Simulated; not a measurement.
Question: AlN (zinc blende, space group No. 216) is relaxed with the unnamed program at the LDA level (PAW). What lattice parameters of the conventional cell result?

Answer: a = 4.342 Å.

Question: Is it a metal or does it have a gap at this level?

Answer: A gap of 3.25 eV, indirect.

Measured, for comparison: gap (eV) 5.34 [temperature not stated; as given in Daiki Deguchi, Kazunori Sato, Hiori Kino et al., Japanese Journal of Applied Physics (2016), arXiv:1512.06930] against 3.25. The calculation is for a static lattice.

Space group F-43m (zinc blende). Symmetry was held in the LDA relaxation.

Potentials: the earlier of the program's two PAW sets. The files were generated under PBE; for other functionals the program regenerates the frozen cores, and for LDA and PBEsol the local potential too.
